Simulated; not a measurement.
# Al2F (quartet): PBE, BLYP, r2SCAN, B97M-V, PBE0, B3LYP over vertical spin and charge gaps, def2-QZVPP

How well do these functionals follow the top wave-function level for Al2F (quartet) over vertical spin and charge gaps?

Program: an electronic-structure code, Gaussian basis. Level of theory: def2-QZVPP, all electrons in the functionals. These are calculated values, not measurements.

The runs, in order: PBE, BLYP, r2SCAN, B97M-V, PBE0, B3LYP, at charge 0, quartet; charge 0, doublet; charge 0, sextet; charge 1, triplet; charge 1, quintet.

### Step 1. What is computed

The geometry is a PBE0/def2-TZVP stationary point (not a proven minimum).

3 atoms, charge 0, spin multiplicity 4.

Atoms are counted from 1 here; the program's logs count them from 0.

Bond lengths: Al1–Al2 2.338 Å, Al2–F3 1.647 Å. Angles: Al1–Al2–F3 180.0°.

No dispersion term is added; B97M-V holds VV10 nonlocal correlation. B3LYP takes the VWN-RPA correlation.

The geometry shown and the zero of energy belong to the point charge 0, quartet. The yardstick, UCCSD(T), and other wave-function levels (R restricted, U unrestricted, valence and pair active spaces) come from earlier runs.

### Step 2. PBE, charge 0, quartet

in.yaml

```yaml
crystal:
  periodic: [false, false, false]
  atoms:
    - {symbol: Al, position_ang: [0.000000, 0.000000, 2.107800]}
    - {symbol: Al, position_ang: [0.000000, 0.000000, -0.230400]}
    - {symbol: F, position_ang: [0.000000, 0.000000, -1.877400]}
basis:
  gaussian: {orbitals: "def2-QZVPP.json"}
magnetization: {spin_polarized: true, initial_magnetization: 3}
hamiltonian: {xc: {name: PBE}}
output: {orbitals: {seedname: orbitals}}
```

Run with:

```console
$ dft run in.yaml --threads 1 --pin off --events-out ev --progress --plain --max-ram 2393MiB
```

Log (excerpt; [...] marks lines left out):

```text
Functional definition: PBE
  name "PBE"
  cite "Perdew, Burke & Ernzerhof, Phys. Rev. Lett. 77, 3865 (1996) doi:10.1103/PhysRevLett.77.3865"
  parent pbe
[...]
879 factors; their error is unknown
[...]
mean field -15902.14407254 eV, -584.3930158054 hartree, gradient 5.4e-6 eV, S^2 3.753331; 0 other end points of the search recorded, 0 dependent functions left out
reference -15902.14412460 eV, -584.3930177186 hartree; 19, 16 occupied and 178, 181 virtual orbitals, 879 factors
Total energy: -15902.14412460 eV, -584.3930177186 hartree
```

Wall time 5.5 s (1 thread of Arm Neoverse V2, shared host); peak memory 0.25 GiB.

From the report: ⟨S²⟩ of the determinant 3.753 (pure quartet: 3.75).

### Step 3. PBE, charge 0, doublet

Changes to in.yaml since step 2:

```diff
@@ -8,3 +8,3 @@
   gaussian: {orbitals: "def2-QZVPP.json"}
-magnetization: {spin_polarized: true, initial_magnetization: 3}
+magnetization: {spin_polarized: true, initial_magnetization: 1}
 hamiltonian: {xc: {name: PBE}}
```

Launched as before.

Log (excerpt; [...] marks lines left out):

```text
Functional definition: PBE
  name "PBE"
  cite "Perdew, Burke & Ernzerhof, Phys. Rev. Lett. 77, 3865 (1996) doi:10.1103/PhysRevLett.77.3865"
  parent pbe
[...]
879 factors; their error is unknown
[...]
mean field -15902.77320284 eV, -584.4161359175 hartree, gradient 4.7e-6 eV, S^2 0.757430; 11 other end points of the search recorded, 0 dependent functions left out
reference -15902.77324951 eV, -584.4161376328 hartree; 18, 17 occupied and 179, 180 virtual orbitals, 879 factors
Total energy: -15902.77324951 eV, -584.4161376328 hartree
```

It took 41 s on 1 thread of Arm Neoverse V2, shared host; peak memory 0.5 GiB.

From the report: ⟨S²⟩ of the determinant 0.757 (pure doublet: 0.75).

From charge 0, quartet: -0.629 eV.

### Step 4. PBE, charge 0, sextet

Changes to in.yaml since step 3:

```diff
@@ -8,3 +8,3 @@
   gaussian: {orbitals: "def2-QZVPP.json"}
-magnetization: {spin_polarized: true, initial_magnetization: 1}
+magnetization: {spin_polarized: true, initial_magnetization: 5}
 hamiltonian: {xc: {name: PBE}}
```

The command is unchanged.

Log (excerpt; [...] marks lines left out):

```text
Functional definition: PBE
  name "PBE"
  cite "Perdew, Burke & Ernzerhof, Phys. Rev. Lett. 77, 3865 (1996) doi:10.1103/PhysRevLett.77.3865"
  parent pbe
[...]
879 factors; their error is unknown
[...]
mean field -15896.11555176 eV, -584.1714717530 hartree, gradient 3.4e-5 eV, S^2 8.751245; 8 other end points of the search recorded, 0 dependent functions left out
reference -15896.11560042 eV, -584.1714735413 hartree; 20, 15 occupied and 177, 182 virtual orbitals, 879 factors
Total energy: -15896.11560042 eV, -584.1714735413 hartree
```

Run time: 35 s. Hardware: 1 thread of Arm Neoverse V2, shared host; peak memory 0.47 GiB.

From the report: ⟨S²⟩ of the determinant 8.751 (pure sextet: 8.75).

From charge 0, quartet: +6.029 eV.

### Step 5. PBE, charge 1, triplet

Changes to in.yaml since step 4:

```diff
@@ -8,3 +8,4 @@
   gaussian: {orbitals: "def2-QZVPP.json"}
-magnetization: {spin_polarized: true, initial_magnetization: 5}
+total_charge: 1
+magnetization: {spin_polarized: true, initial_magnetization: 2}
 hamiltonian: {xc: {name: PBE}}
```

Same command.

Log (excerpt; [...] marks lines left out):

```text
Functional definition: PBE
  name "PBE"
  cite "Perdew, Burke & Ernzerhof, Phys. Rev. Lett. 77, 3865 (1996) doi:10.1103/PhysRevLett.77.3865"
  parent pbe
[...]
879 factors; their error is unknown
[...]
mean field -15894.95942829 eV, -584.1289849993 hartree, gradient 6.4e-6 eV, S^2 2.004153; 1 other end points of the search recorded, 0 dependent functions left out
reference -15894.95947746 eV, -584.1289868061 hartree; 18, 16 occupied and 179, 181 virtual orbitals, 879 factors
Total energy: -15894.95947746 eV, -584.1289868061 hartree
```

It took 9 s on 1 thread of Arm Neoverse V2, shared host; peak memory 0.37 GiB.

From the report: ⟨S²⟩ of the determinant 2.004 (pure triplet: 2.00).

From charge 0, quartet: +7.185 eV.

### Step 6. PBE, charge 1, quintet

Changes to in.yaml since step 5:

```diff
@@ -9,3 +9,3 @@
 total_charge: 1
-magnetization: {spin_polarized: true, initial_magnetization: 2}
+magnetization: {spin_polarized: true, initial_magnetization: 4}
 hamiltonian: {xc: {name: PBE}}
```

Launched as before.

Log (excerpt; [...] marks lines left out):

```text
Functional definition: PBE
  name "PBE"
  cite "Perdew, Burke & Ernzerhof, Phys. Rev. Lett. 77, 3865 (1996) doi:10.1103/PhysRevLett.77.3865"
  parent pbe
[...]
879 factors; their error is unknown
[...]
mean field -15890.52210812 eV, -583.9659164908 hartree, gradient 5.2e-5 eV, S^2 6.000682; 5 other end points of the search recorded, 0 dependent functions left out
reference -15890.52215814 eV, -583.9659183288 hartree; 19, 15 occupied and 178, 182 virtual orbitals, 879 factors
Total energy: -15890.52215814 eV, -583.9659183288 hartree
```

It took 15 s on 1 thread of Arm Neoverse V2, shared host; peak memory 0.4 GiB.

From the report: ⟨S²⟩ of the determinant 6.001 (pure quintet: 6.00).

From charge 0, quartet: +11.622 eV.

### Step 7. BLYP, charge 0, quartet

Changes to in.yaml since step 6:

```diff
@@ -8,5 +8,3 @@
   gaussian: {orbitals: "def2-QZVPP.json"}
-total_charge: 1
-magnetization: {spin_polarized: true, initial_magnetization: 4}
-hamiltonian: {xc: {name: PBE}}
-output: {orbitals: {seedname: orbitals}}
+magnetization: {spin_polarized: true, initial_magnetization: 3}
+hamiltonian: {xc: {name: BLYP}}
```

Launched as before.

Log (excerpt; [...] marks lines left out):

```text
Functional definition: BLYP
  name "BLYP"
  cite "Becke, Phys. Rev. A 38, 3098 (1988) doi:10.1103/PhysRevA.38.3098"
  cite "Lee, Yang & Parr, Phys. Rev. B 37, 785 (1988) doi:10.1103/PhysRevB.37.785"
[...]
879 factors; their error is unknown
[...]
mean field -15912.01776013 eV, -584.7558671319 hartree, gradient 1.8e-5 eV, S^2 3.751825; 0 other end points of the search recorded, 0 dependent functions left out
reference -15912.01805054 eV, -584.7558778042 hartree; 19, 16 occupied and 178, 181 virtual orbitals, 879 factors
Total energy: -15912.01805054 eV, -584.7558778042 hartree
```

It took 6.5 s on 1 thread of Arm Neoverse V2, shared host; peak memory 0.25 GiB.

From the report: ⟨S²⟩ of the determinant 3.752 (pure quartet: 3.75).

### Step 8. BLYP, charge 0, doublet

Changes to in.yaml since step 7:

```diff
@@ -8,3 +8,3 @@
   gaussian: {orbitals: "def2-QZVPP.json"}
-magnetization: {spin_polarized: true, initial_magnetization: 3}
+magnetization: {spin_polarized: true, initial_magnetization: 1}
 hamiltonian: {xc: {name: BLYP}}
```

Same command.

Log (excerpt; [...] marks lines left out):

```text
Functional definition: BLYP
  name "BLYP"
  cite "Becke, Phys. Rev. A 38, 3098 (1988) doi:10.1103/PhysRevA.38.3098"
  cite "Lee, Yang & Parr, Phys. Rev. B 37, 785 (1988) doi:10.1103/PhysRevB.37.785"
[...]
879 factors; their error is unknown
[...]
mean field -15912.95843929 eV, -584.7904364531 hartree, gradient 1.5e-5 eV, S^2 0.754418; 8 other end points of the search recorded, 0 dependent functions left out
reference -15912.95872820 eV, -584.7904470707 hartree; 18, 17 occupied and 179, 180 virtual orbitals, 879 factors
Total energy: -15912.95872820 eV, -584.7904470707 hartree
```

It took 33 s on 1 thread of Arm Neoverse V2, shared host; peak memory 0.47 GiB.

From the report: ⟨S²⟩ of the determinant 0.754 (pure doublet: 0.75).

From charge 0, quartet: -0.941 eV.

### Step 9. BLYP, charge 0, sextet

Changes to in.yaml since step 8:

```diff
@@ -8,3 +8,3 @@
   gaussian: {orbitals: "def2-QZVPP.json"}
-magnetization: {spin_polarized: true, initial_magnetization: 1}
+magnetization: {spin_polarized: true, initial_magnetization: 5}
 hamiltonian: {xc: {name: BLYP}}
```

Launched as before.

Log (excerpt; [...] marks lines left out):

```text
Functional definition: BLYP
  name "BLYP"
  cite "Becke, Phys. Rev. A 38, 3098 (1988) doi:10.1103/PhysRevA.38.3098"
  cite "Lee, Yang & Parr, Phys. Rev. B 37, 785 (1988) doi:10.1103/PhysRevB.37.785"
[...]
879 factors; their error is unknown
[...]
mean field -15905.70573298 eV, -584.5239044126 hartree, gradient 2.7e-5 eV, S^2 8.750831; 8 other end points of the search recorded, 0 dependent functions left out
reference -15905.70602350 eV, -584.5239150889 hartree; 20, 15 occupied and 177, 182 virtual orbitals, 879 factors
Total energy: -15905.70602350 eV, -584.5239150889 hartree
```

Run time: 38 s. Hardware: 1 thread of Arm Neoverse V2, shared host; peak memory 0.46 GiB.

From the report: ⟨S²⟩ of the determinant 8.751 (pure sextet: 8.75).

From charge 0, quartet: +6.312 eV.

### Step 10. BLYP, charge 1, triplet

Changes to in.yaml since step 9:

```diff
@@ -8,3 +8,4 @@
   gaussian: {orbitals: "def2-QZVPP.json"}
-magnetization: {spin_polarized: true, initial_magnetization: 5}
+total_charge: 1
+magnetization: {spin_polarized: true, initial_magnetization: 2}
 hamiltonian: {xc: {name: BLYP}}
```

Launched as before.

Log (excerpt; [...] marks lines left out):

```text
Functional definition: BLYP
  name "BLYP"
  cite "Becke, Phys. Rev. A 38, 3098 (1988) doi:10.1103/PhysRevA.38.3098"
  cite "Lee, Yang & Parr, Phys. Rev. B 37, 785 (1988) doi:10.1103/PhysRevB.37.785"
[...]
879 factors; their error is unknown
[...]
mean field -15905.16662907 eV, -584.5040927093 hartree, gradient 6.9e-6 eV, S^2 2.002924; 1 other end points of the search recorded, 0 dependent functions left out
reference -15905.16692704 eV, -584.5041036594 hartree; 18, 16 occupied and 179, 181 virtual orbitals, 879 factors
Total energy: -15905.16692704 eV, -584.5041036594 hartree
```

Wall time 13 s (1 thread of Arm Neoverse V2, shared host); peak memory 0.37 GiB.

From the report: ⟨S²⟩ of the determinant 2.003 (pure triplet: 2.00).

From charge 0, quartet: +6.851 eV.

### Step 11. BLYP, charge 1, quintet

Changes to in.yaml since step 10:

```diff
@@ -9,3 +9,3 @@
 total_charge: 1
-magnetization: {spin_polarized: true, initial_magnetization: 2}
+magnetization: {spin_polarized: true, initial_magnetization: 4}
 hamiltonian: {xc: {name: BLYP}}
```

Same command.

Log (excerpt; [...] marks lines left out):

```text
Functional definition: BLYP
  name "BLYP"
  cite "Becke, Phys. Rev. A 38, 3098 (1988) doi:10.1103/PhysRevA.38.3098"
  cite "Lee, Yang & Parr, Phys. Rev. B 37, 785 (1988) doi:10.1103/PhysRevB.37.785"
[...]
879 factors; their error is unknown
[...]
mean field -15900.37026914 eV, -584.3278297328 hartree, gradient 5.7e-5 eV, S^2 6.000828; 4 other end points of the search recorded, 0 dependent functions left out
reference -15900.37056697 eV, -584.3278406779 hartree; 19, 15 occupied and 178, 182 virtual orbitals, 879 factors
Total energy: -15900.37056697 eV, -584.3278406779 hartree
```

Wall time 17 s (1 thread of Arm Neoverse V2, shared host); peak memory 0.4 GiB.

From the report: ⟨S²⟩ of the determinant 6.001 (pure quintet: 6.00).

From charge 0, quartet: +11.647 eV.

### Step 12. r2SCAN, charge 0, quartet

Changes to in.yaml since step 11:

```diff
@@ -8,4 +8,3 @@
   gaussian: {orbitals: "def2-QZVPP.json"}
-total_charge: 1
-magnetization: {spin_polarized: true, initial_magnetization: 4}
-hamiltonian: {xc: {name: BLYP}}
+magnetization: {spin_polarized: true, initial_magnetization: 3}
+hamiltonian: {xc: {name: r2SCAN}}
```

Same command.

Log (excerpt; [...] marks lines left out):

```text
Functional definition: r2SCAN
  name "r2SCAN"
  cite "Furness, Kaplan, Ning, Perdew & Sun, J. Phys. Chem. Lett. 11, 8208 (2020) doi:10.1021/acs.jpclett.0c02405"
  cite "Furness, Kaplan, Ning, Perdew & Sun, J. Phys. Chem. Lett. 11, 9248 (2020) doi:10.1021/acs.jpclett.0c03077"
  parent r2scan
[...]
879 factors; their error is unknown
[...]
mean field -15909.51427828 eV, -584.6638658708 hartree, gradient 6.1e-5 eV, S^2 3.759367; 0 other end points of the search recorded, 0 dependent functions left out
reference -15909.51430484 eV, -584.6638668469 hartree; 19, 16 occupied and 178, 181 virtual orbitals, 879 factors
Total energy: -15909.51430484 eV, -584.6638668469 hartree
```

Run time: 14 s. Hardware: 1 thread of Arm Neoverse V2, shared host; peak memory 0.29 GiB.

From the report: ⟨S²⟩ of the determinant 3.759 (pure quartet: 3.75).

### Step 13. r2SCAN, charge 0, doublet

Changes to in.yaml since step 12:

```diff
@@ -8,3 +8,3 @@
   gaussian: {orbitals: "def2-QZVPP.json"}
-magnetization: {spin_polarized: true, initial_magnetization: 3}
+magnetization: {spin_polarized: true, initial_magnetization: 1}
 hamiltonian: {xc: {name: r2SCAN}}
```

Launched as before.

Log (excerpt; [...] marks lines left out):

```text
Functional definition: r2SCAN
  name "r2SCAN"
  cite "Furness, Kaplan, Ning, Perdew & Sun, J. Phys. Chem. Lett. 11, 8208 (2020) doi:10.1021/acs.jpclett.0c02405"
  cite "Furness, Kaplan, Ning, Perdew & Sun, J. Phys. Chem. Lett. 11, 9248 (2020) doi:10.1021/acs.jpclett.0c03077"
  parent r2scan
[...]
879 factors; their error is unknown
[...]
mean field -15909.87949156 eV, -584.6772872110 hartree, gradient 2.3e-5 eV, S^2 1.149346; 14 other end points of the search recorded, 0 dependent functions left out
reference -15909.87951763 eV, -584.6772881691 hartree; 18, 17 occupied and 179, 180 virtual orbitals, 879 factors
Total energy: -15909.87951763 eV, -584.6772881691 hartree
```

Wall time 95 s (1 thread of Arm Neoverse V2, shared host); peak memory 0.52 GiB.

From the report: ⟨S²⟩ of the determinant 1.149 (pure doublet: 0.75).

From charge 0, quartet: -0.365 eV.

### Step 14. r2SCAN, charge 0, sextet

Changes to in.yaml since step 13:

```diff
@@ -8,3 +8,3 @@
   gaussian: {orbitals: "def2-QZVPP.json"}
-magnetization: {spin_polarized: true, initial_magnetization: 1}
+magnetization: {spin_polarized: true, initial_magnetization: 5}
 hamiltonian: {xc: {name: r2SCAN}}
```

The command is unchanged.

Log (excerpt; [...] marks lines left out):

```text
Functional definition: r2SCAN
  name "r2SCAN"
  cite "Furness, Kaplan, Ning, Perdew & Sun, J. Phys. Chem. Lett. 11, 8208 (2020) doi:10.1021/acs.jpclett.0c02405"
  cite "Furness, Kaplan, Ning, Perdew & Sun, J. Phys. Chem. Lett. 11, 9248 (2020) doi:10.1021/acs.jpclett.0c03077"
  parent r2scan
[...]
879 factors; their error is unknown
[...]
mean field -15903.78481998 eV, -584.4533121617 hartree, gradient 5.0e-5 eV, S^2 8.752538; 6 other end points of the search recorded, 0 dependent functions left out
reference -15903.78484309 eV, -584.4533130111 hartree; 20, 15 occupied and 177, 182 virtual orbitals, 879 factors
Total energy: -15903.78484309 eV, -584.4533130111 hartree
```

Wall time 37 s (1 thread of Arm Neoverse V2, shared host); peak memory 0.45 GiB.

From the report: ⟨S²⟩ of the determinant 8.753 (pure sextet: 8.75).

From charge 0, quartet: +5.729 eV.

### Step 15. r2SCAN, charge 1, triplet

Changes to in.yaml since step 14:

```diff
@@ -8,3 +8,4 @@
   gaussian: {orbitals: "def2-QZVPP.json"}
-magnetization: {spin_polarized: true, initial_magnetization: 5}
+total_charge: 1
+magnetization: {spin_polarized: true, initial_magnetization: 2}
 hamiltonian: {xc: {name: r2SCAN}}
```

Launched as before.

Log (excerpt; [...] marks lines left out):

```text
Functional definition: r2SCAN
  name "r2SCAN"
  cite "Furness, Kaplan, Ning, Perdew & Sun, J. Phys. Chem. Lett. 11, 8208 (2020) doi:10.1021/acs.jpclett.0c02405"
  cite "Furness, Kaplan, Ning, Perdew & Sun, J. Phys. Chem. Lett. 11, 9248 (2020) doi:10.1021/acs.jpclett.0c03077"
  parent r2scan
[...]
879 factors; their error is unknown
[...]
mean field -15902.24013095 eV, -584.3965458868 hartree, gradient 8.1e-5 eV, S^2 2.010690; 1 other end points of the search recorded, 0 dependent functions left out
reference -15902.24014919 eV, -584.3965465572 hartree; 18, 16 occupied and 179, 181 virtual orbitals, 879 factors
Total energy: -15902.24014919 eV, -584.3965465572 hartree
```

Run time: 21 s. Hardware: 1 thread of Arm Neoverse V2, shared host; peak memory 0.41 GiB.

From the report: ⟨S²⟩ of the determinant 2.011 (pure triplet: 2.00).

From charge 0, quartet: +7.274 eV.

### Step 16. r2SCAN, charge 1, quintet

Changes to in.yaml since step 15:

```diff
@@ -9,3 +9,3 @@
 total_charge: 1
-magnetization: {spin_polarized: true, initial_magnetization: 2}
+magnetization: {spin_polarized: true, initial_magnetization: 4}
 hamiltonian: {xc: {name: r2SCAN}}
```

Same command.

Log (excerpt; [...] marks lines left out):

```text
Functional definition: r2SCAN
  name "r2SCAN"
  cite "Furness, Kaplan, Ning, Perdew & Sun, J. Phys. Chem. Lett. 11, 8208 (2020) doi:10.1021/acs.jpclett.0c02405"
  cite "Furness, Kaplan, Ning, Perdew & Sun, J. Phys. Chem. Lett. 11, 9248 (2020) doi:10.1021/acs.jpclett.0c03077"
  parent r2scan
[...]
879 factors; their error is unknown
[...]
mean field -15898.21395135 eV, -584.2485865158 hartree, gradient 5.7e-5 eV, S^2 6.000972; 0 other end points of the search recorded, 0 dependent functions left out
reference -15898.21396799 eV, -584.2485871272 hartree; 19, 15 occupied and 178, 182 virtual orbitals, 879 factors
Total energy: -15898.21396799 eV, -584.2485871272 hartree
```

It took 14 s on 1 thread of Arm Neoverse V2, shared host; peak memory 0.28 GiB.

From the report: ⟨S²⟩ of the determinant 6.001 (pure quintet: 6.00).

From charge 0, quartet: +11.300 eV.

### Step 17. B97M-V, charge 0, quartet

Changes to in.yaml since step 16:

```diff
@@ -8,4 +8,3 @@
   gaussian: {orbitals: "def2-QZVPP.json"}
-total_charge: 1
-magnetization: {spin_polarized: true, initial_magnetization: 4}
-hamiltonian: {xc: {name: r2SCAN}}
+magnetization: {spin_polarized: true, initial_magnetization: 3}
+hamiltonian: {xc: {name: B97M-V}}
```

The command is unchanged.

Log (excerpt; [...] marks lines left out):

```text
Functional definition: B97M-V
  name "B97M-V"
  cite "Mardirossian & Head-Gordon, J. Chem. Phys. 142, 074111 (2015) doi:10.1063/1.4907719"
  cite "Becke, J. Chem. Phys. 107, 8554 (1997) doi:10.1063/1.475007"
  cite "Vydrov & Van Voorhis, J. Chem. Phys. 133, 244103 (2010) doi:10.1063/1.3521275"
  # Of w^i u^j: cxij and so on, Table III.
[...]
  gx(w, u) = cx00 + cx01*u + cx02*u^2 + (cx10 + cx11*u)*w
[...]
  gos(w, u) = cos00 + cos01*u + cos03*u^3 + cos10*w + cos32*w^3*u^2
[...]
      + integral(e_c_pw_mod_opposite_spin*gos(b97_w_opposite, b97_u_opposite)) + vv10(b, c)
879 factors; their error is unknown
[...]
mean field -15907.66680944 eV, -584.5959726430 hartree, gradient 2.3e-5 eV, S^2 3.753517; 0 other end points of the search recorded, 0 dependent functions left out
reference -15907.66688174 eV, -584.5959753000 hartree; 19, 16 occupied and 178, 181 virtual orbitals, 879 factors
Total energy: -15907.66688174 eV, -584.5959753000 hartree
```

It took 23 s on 1 thread of Arm Neoverse V2, shared host; peak memory 0.36 GiB.

From the report: ⟨S²⟩ of the determinant 3.754 (pure quartet: 3.75).

### Step 18. B97M-V, charge 0, doublet

Changes to in.yaml since step 17:

```diff
@@ -8,3 +8,3 @@
   gaussian: {orbitals: "def2-QZVPP.json"}
-magnetization: {spin_polarized: true, initial_magnetization: 3}
+magnetization: {spin_polarized: true, initial_magnetization: 1}
 hamiltonian: {xc: {name: B97M-V}}
```

Same command.

Log (excerpt; [...] marks lines left out):

```text
Functional definition: B97M-V
  name "B97M-V"
  cite "Mardirossian & Head-Gordon, J. Chem. Phys. 142, 074111 (2015) doi:10.1063/1.4907719"
  cite "Becke, J. Chem. Phys. 107, 8554 (1997) doi:10.1063/1.475007"
  cite "Vydrov & Van Voorhis, J. Chem. Phys. 133, 244103 (2010) doi:10.1063/1.3521275"
  # Of w^i u^j: cxij and so on, Table III.
[...]
  gx(w, u) = cx00 + cx01*u + cx02*u^2 + (cx10 + cx11*u)*w
[...]
  gos(w, u) = cos00 + cos01*u + cos03*u^3 + cos10*w + cos32*w^3*u^2
[...]
      + integral(e_c_pw_mod_opposite_spin*gos(b97_w_opposite, b97_u_opposite)) + vv10(b, c)
879 factors; their error is unknown
[...]
mean field -15908.25250898 eV, -584.6174967044 hartree, gradient 1.1e-5 eV, S^2 0.758124; 11 other end points of the search recorded, 0 dependent functions left out
reference -15908.25257695 eV, -584.6174992019 hartree; 18, 17 occupied and 179, 180 virtual orbitals, 879 factors
Total energy: -15908.25257695 eV, -584.6174992019 hartree
```

Run time: 2.4 min. Hardware: 1 thread of Arm Neoverse V2, shared host; peak memory 0.64 GiB.

From the report: ⟨S²⟩ of the determinant 0.758 (pure doublet: 0.75).

From charge 0, quartet: -0.586 eV.

(Part 1 of 2 ends here.)
